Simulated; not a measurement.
### Question
CaS (rock salt, Fm-3m) is relaxed with PBE in a plane-wave PAW code. What lattice parameters of the conventional cell result?

### Answer
a = 5.712 Å.

### Question
Is it a metal or does it have a gap at this level?

### Answer
A gap of 2.38 eV, indirect.

Measured, for comparison: gap (eV) 4.43 [temperature not stated; as given in David Waroquiers, Aurélien Lherbier, Anna Miglio et al., Physical Review B (2013), arXiv:1302.6756] against 2.38; a (Å) 5.689 [room temperature; as given in M J Lucero, T M Henderson, G E Scuseria, Journal of Physics Condensed Matter (2012), arXiv:1111.4515] against 5.712. The calculation is for a static lattice.

The PBE relaxation kept the symmetry of its start; phonons on a q-mesh show no instability.

Potentials: the later of the program's two PAW sets.
